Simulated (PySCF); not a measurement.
# CH3O (hydroxymethyl radical) at UB2PLYP/def2-TZVPP

Aim: the vertical ionisation energy of CH3O (hydroxymethyl radical) at UB2PLYP/def2-TZVPP, from 2 runs. 

The calculation is run with PySCF 2.14.0.

4 further runs of the same task are left out: 4 set aside as unsound or not needed. Runs told in other sessions of the task aren't counted.

## Step 1: Starting point

CH3O has 5 atoms, charge 0, and is taken as a doublet. As SMILES, `[CH2]O`. The shape is that of a PBE0-D4/def2-TZVP optimisation. This is one conformer, not always the lowest.

Bond lengths: C1–O2 1.357 Å, C1–H3 1.080 Å, C1–H4 1.084 Å, O2–H5 0.960 Å. Angles: C1–O2–H5 109.6°, O2–C1–H3 113.9°, O2–C1–H4 119.2°, H3–C1–H4 121.2°.

## Step 2: A single-point energy at UB2PLYP/def2-TZVPP

File calc.py:

```python
from pyscf import gto, dft, mp

mol = gto.M(
    atom='''
C   -0.327200  -0.313600   0.020200
O    0.269400   0.900700   0.120200
H   -1.375200  -0.266500  -0.236200
H    0.274300  -1.179600  -0.230000
H    1.208500   0.785300   0.284400
''',
    basis='def2-tzvpp',
    max_memory=1860,
    spin=1,
    verbose=4,
)

calc0 = dft.UKS(mol, xc='0.53*HF + 0.47*B88, 0.73*LYP')
calc0.conv_tol = 1e-10
calc0.grids.level = 5
calc0.kernel()
if not calc0.converged:
    calc0 = calc0.newton().run(calc0.mo_coeff, calc0.mo_occ)

pt = mp.MP2(calc0, frozen=2).run()
etot = calc0.e_tot + 0.27 * pt.e_corr
print('PT2 part  %.8f' % (0.27 * pt.e_corr))
print('E(%s) = %.9f' % ('B2PLYP', etot))
```

Launch:

```console
$ OMP_NUM_THREADS=1 python calc.py
```

What it wrote:

```text
PySCF version 2.14.0

[INPUT] num. atoms = 5
[INPUT] num. electrons = 17
[INPUT] charge = 0
[INPUT] spin (= nelec alpha-beta = 2S) = 1
[INPUT] symmetry False subgroup None
[INPUT] Mole.unit = angstrom
[INPUT] Symbol           X                Y                Z      unit          X                Y                Z       unit  Magmom
[INPUT]  1 C     -0.327200000000  -0.313600000000   0.020200000000 AA   -0.618318387958  -0.592618112664   0.038172467716 Bohr   0.0
[INPUT]  2 O      0.269400000000   0.900700000000   0.120200000000 AA    0.509092217958   1.702076320396   0.227145080173 Bohr   0.0
[INPUT]  3 H     -1.375200000000  -0.266500000000  -0.236200000000 AA   -2.598751366502  -0.503612012197  -0.446353310622 Bohr   0.0
[INPUT]  4 H      0.274300000000  -1.179600000000  -0.230000000000 AA    0.518351875968  -2.229120936537  -0.434637008650 Bohr   0.0
[INPUT]  5 H      1.208500000000   0.785300000000   0.284400000000 AA    2.283734021537   1.484001925621   0.537438109826 Bohr   0.0

nuclear repulsion = 35.4444485426865
number of shells = 40
number of NR pGTOs = 140
number of NR cGTOs = 104
basis = def2-tzvpp
ecp = {}

******** <class 'pyscf.dft.uks.UKS'> ********
method = UKS
initial guess = minao
damping factor = 0
level_shift factor = 0
DIIS = <class 'pyscf.scf.diis.CDIIS'>
diis_start_cycle = 1
diis_space = 8
diis_damp = 0
SCF conv_tol = 1e-10
SCF conv_tol_grad = None
SCF max_cycles = 50
direct_scf = True
direct_scf_tol = 1e-13
number electrons alpha = 9  beta = 8
XC library pyscf.dft.libxc version 7.0.0
    S. Lehtola, C. Steigemann, M. J.T. Oliveira, and M. A.L. Marques.,  SoftwareX 7, 1–5 (2018)
XC functionals = 0.53*HF + 0.47*B88, 0.73*LYP
    A. D. Becke.,  Phys. Rev. A 38, 3098 (1988)
    C. Lee, W. Yang, and R. G. Parr.,  Phys. Rev. B 37, 785 (1988)
    B. Miehlich, A. Savin, H. Stoll, and H. Preuss.,  Chem. Phys. Lett. 157, 200 (1989)
radial grids:
    Treutler-Ahlrichs [JCP 102, 346 (1995); DOI:10.1063/1.469408] (M4) radial grids

becke partition: Becke, JCP 88, 2547 (1988); DOI:10.1063/1.454033
pruning grids: <function nwchem_prune>
grids dens level: 5
symmetrized grids: False
atomic radii adjust function: <function treutler_atomic_radii_adjust>
small_rho_cutoff = 0
Set gradient conv threshold to 1e-05
tot grids = 156576
init E= -114.958142013463
[... the frontier-level lines of each cycle are left out ...]


cycle= 1 E= -114.852652436498  delta_E= 0.105  |g|= 0.335  |ddm|=  1.1
cycle= 2 E= -114.851514154245  delta_E= 0.00114  |g|= 0.36  |ddm|= 0.338
cycle= 3 E= -114.894965454232  delta_E= -0.0435  |g|= 0.0332  |ddm|= 0.177
cycle= 4 E= -114.895546013895  delta_E= -0.000581  |g|= 0.00823  |ddm|= 0.0269
cycle= 5 E= -114.895624163923  delta_E= -7.82e-05  |g|= 0.00301  |ddm|= 0.0119
cycle= 6 E= -114.895637926445  delta_E= -1.38e-05  |g|= 0.00142  |ddm|= 0.00572
cycle= 7 E= -114.895640509039  delta_E= -2.58e-06  |g|= 0.000503  |ddm|= 0.00224
cycle= 8 E= -114.895640813195  delta_E= -3.04e-07  |g|= 0.000122  |ddm|= 0.000805
cycle= 9 E= -114.895640835045  delta_E= -2.19e-08  |g|= 3.36e-05  |ddm|= 0.000223
cycle= 10 E= -114.895640836613  delta_E= -1.57e-09  |g|= 1e-05  |ddm|= 6.47e-05
cycle= 11 E= -114.895640836778  delta_E= -1.65e-10  |g|= 3.25e-06  |ddm|= 2.26e-05
cycle= 12 E= -114.895640836794  delta_E= -1.59e-11  |g|= 1.63e-06  |ddm|= 6.63e-06
Extra cycle  E= -114.895640836795  delta_E= -9.66e-13  |g|= 1.57e-06  |ddm|= 1.84e-06
converged SCF energy = -114.895640836795  <S^2> = 0.75656627  2S+1 = 2.0065555

******** <class 'pyscf.mp.ump2.UMP2'> ********
nocc = (np.int64(7), np.int64(6)), nmo = (102, 102)
frozen orbitals 2
E(UMP2) = -115.367716541753  E_corr = -0.472075704958305
E(SCS-UMP2) = -115.362704245442  E_corr = -0.467063408646641
E_corr(same-spin) = -0.114723966119222
E_corr(oppo-spin) = -0.357351738839083
PT2 part  -0.12746044
E(B2PLYP) = -115.023101277
```

It took 21 s on 1 thread of Intel Xeon Platinum 8259CL at 2.50GHz (Skylake/Cascade Lake), shared host; peak memory 0.53 GiB.

## Step 3: The singlet cation at the same level

File input.py:

```python
from pyscf import gto, dft, mp

mol = gto.Mole()
mol.atom = '''
C       -0.327200      -0.313600       0.020200
O        0.269400       0.900700       0.120200
H       -1.375200      -0.266500      -0.236200
H        0.274300      -1.179600      -0.230000
H        1.208500       0.785300       0.284400
'''
mol.verbose = 4
mol.max_memory = 1860
mol.basis = 'def2-tzvpp'
mol.charge = 1
mol.build()

ks = dft.RKS(mol)
ks.xc = '0.53*HF + 0.47*B88, 0.73*LYP'
ks.grids.level = 5
ks.conv_tol = 1e-10
ks.kernel()
if not ks.converged:
    ks = ks.newton().run(ks.mo_coeff, ks.mo_occ)

pt = mp.MP2(ks, frozen=2).run()
etot = ks.e_tot + 0.27 * pt.e_corr
print('PT2 part  %.8f' % (0.27 * pt.e_corr))
print('E = %.10f Eh' % etot)
```

Launch:

```console
$ OMP_NUM_THREADS=1 python input.py
```

What it wrote:

```text
PySCF version 2.14.0

[INPUT] num. atoms = 5
[INPUT] num. electrons = 16
[INPUT] charge = 1
[INPUT] spin (= nelec alpha-beta = 2S) = 0
[INPUT] symmetry False subgroup None
[INPUT] Mole.unit = angstrom
[INPUT] Symbol           X                Y                Z      unit          X                Y                Z       unit  Magmom
[INPUT]  1 C     -0.327200000000  -0.313600000000   0.020200000000 AA   -0.618318387958  -0.592618112664   0.038172467716 Bohr   0.0
[INPUT]  2 O      0.269400000000   0.900700000000   0.120200000000 AA    0.509092217958   1.702076320396   0.227145080173 Bohr   0.0
[INPUT]  3 H     -1.375200000000  -0.266500000000  -0.236200000000 AA   -2.598751366502  -0.503612012197  -0.446353310622 Bohr   0.0
[INPUT]  4 H      0.274300000000  -1.179600000000  -0.230000000000 AA    0.518351875968  -2.229120936537  -0.434637008650 Bohr   0.0
[INPUT]  5 H      1.208500000000   0.785300000000   0.284400000000 AA    2.283734021537   1.484001925621   0.537438109826 Bohr   0.0

nuclear repulsion = 35.4444485426865
number of shells = 40
number of NR pGTOs = 140
number of NR cGTOs = 104
basis = def2-tzvpp
ecp = {}

******** <class 'pyscf.dft.rks.RKS'> ********
method = RKS
initial guess = minao
damping factor = 0
level_shift factor = 0
DIIS = <class 'pyscf.scf.diis.CDIIS'>
diis_start_cycle = 1
diis_space = 8
diis_damp = 0
SCF conv_tol = 1e-10
SCF conv_tol_grad = None
SCF max_cycles = 50
direct_scf = True
direct_scf_tol = 1e-13
XC library pyscf.dft.libxc version 7.0.0
    S. Lehtola, C. Steigemann, M. J.T. Oliveira, and M. A.L. Marques.,  SoftwareX 7, 1–5 (2018)
XC functionals = 0.53*HF + 0.47*B88, 0.73*LYP
    A. D. Becke.,  Phys. Rev. A 38, 3098 (1988)
    C. Lee, W. Yang, and R. G. Parr.,  Phys. Rev. B 37, 785 (1988)
    B. Miehlich, A. Savin, H. Stoll, and H. Preuss.,  Chem. Phys. Lett. 157, 200 (1989)
radial grids:
    Treutler-Ahlrichs [JCP 102, 346 (1995); DOI:10.1063/1.469408] (M4) radial grids

becke partition: Becke, JCP 88, 2547 (1988); DOI:10.1063/1.454033
pruning grids: <function nwchem_prune>
grids dens level: 5
symmetrized grids: False
atomic radii adjust function: <function treutler_atomic_radii_adjust>
small_rho_cutoff = 0
Set gradient conv threshold to 1e-05
Initial guess from minao.
tot grids = 156576
init E= -114.958142013463
  HOMO = -0.412429479564278  LUMO = -0.121597060604749  gap/eV = 7.91395
cycle= 1 E= -114.522440519008  delta_E= 0.436  |g|= 0.572  |ddm|= 1.42
  HOMO = -0.726472452036283  LUMO = -0.415389631514689  gap/eV = 8.46499
cycle= 2 E= -114.480059396679  delta_E= 0.0424  |g|= 0.804  |ddm|= 0.652
  HOMO = -0.782588985531586  LUMO = -0.3674969242477  gap/eV = 11.29523
cycle= 3 E= -114.601244293408  delta_E= -0.121  |g|= 0.101  |ddm|= 0.362
  HOMO = -0.756073519633585  LUMO = -0.339176682684354  gap/eV = 11.34434
cycle= 4 E= -114.602926469407  delta_E= -0.00168  |g|= 0.0192  |ddm|= 0.0503
  HOMO = -0.758946267203775  LUMO = -0.340739619380486  gap/eV = 11.37998
cycle= 5 E= -114.603003459831  delta_E= -7.7e-05  |g|= 0.00299  |ddm|= 0.013
  HOMO = -0.758593251443944  LUMO = -0.34006325562212  gap/eV = 11.38878
cycle= 6 E= -114.603005884541  delta_E= -2.42e-06  |g|= 0.000632  |ddm|= 0.00259
  HOMO = -0.758712312699906  LUMO = -0.340206651844124  gap/eV = 11.38812
cycle= 7 E= -114.603006061553  delta_E= -1.77e-07  |g|= 0.000186  |ddm|= 0.000603
  HOMO = -0.758707293029929  LUMO = -0.3402166076912  gap/eV = 11.38771
cycle= 8 E= -114.603006080648  delta_E= -1.91e-08  |g|= 3.41e-05  |ddm|= 0.000217
  HOMO = -0.758704167088737  LUMO = -0.34021408365863  gap/eV = 11.38770
cycle= 9 E= -114.603006081546  delta_E= -8.98e-10  |g|= 6.4e-06  |ddm|= 5.51e-05
  HOMO = -0.758703957512591  LUMO = -0.340214784106781  gap/eV = 11.38767
cycle= 10 E= -114.603006081571  delta_E= -2.42e-11  |g|= 1.28e-06  |ddm|= 8.87e-06
  HOMO = -0.758703767513079  LUMO = -0.340214673503233  gap/eV = 11.38767
Extra cycle  E= -114.603006081572  delta_E= -9.95e-13  |g|= 7.89e-07  |ddm|= 1.59e-06
converged SCF energy = -114.603006081572

******** <class 'pyscf.mp.mp2.RMP2'> ********
nocc = 6, nmo = 102
frozen orbitals 2
E(RMP2) = -115.07785287922  E_corr = -0.474846797648614
E(SCS-RMP2) = -115.076715497485  E_corr = -0.473709415913779
E_corr(same-spin) = -0.110892393766797
E_corr(oppo-spin) = -0.363954403881817
PT2 part  -0.12820864
E = -114.7312147169 Eh
```

Run time: 12 s. Hardware: 1 thread of Intel Xeon Platinum 8259CL at 2.50GHz (Skylake/Cascade Lake), shared host; peak memory 0.51 GiB.

## Step 4: What came out

Level: UB2PLYP/def2-TZVPP, 2 core orbitals frozen.

```
                                                              quantity          value
                                            doublet CH3O: total energy  -115.02310 Eh
                                doublet CH3O: dipole moment (SCF part)         1.54 D
doublet CH3O: HOMO energy (SCF part's orbitals) (highest over α and β)       -6.62 eV
 doublet CH3O: LUMO energy (SCF part's orbitals) (lowest over α and β)        1.06 eV
                                                    doublet CH3O: ⟨S²⟩          0.757
                                          singlet cation: total energy  -114.73121 Eh
                     singlet cation: HOMO energy (SCF part's orbitals)      -20.65 eV
                     singlet cation: LUMO energy (SCF part's orbitals)       -9.26 eV
                   singlet cation: HOMO–LUMO gap (SCF part's orbitals)       11.39 eV
                    vertical ionisation energy (to the singlet cation)       7.943 eV
```

The vertical ionisation energy comes to 7.94 eV (183 kcal/mol). Mulliken charges (singlet cation) run from -0.08 on O2 to +0.34 on C1.
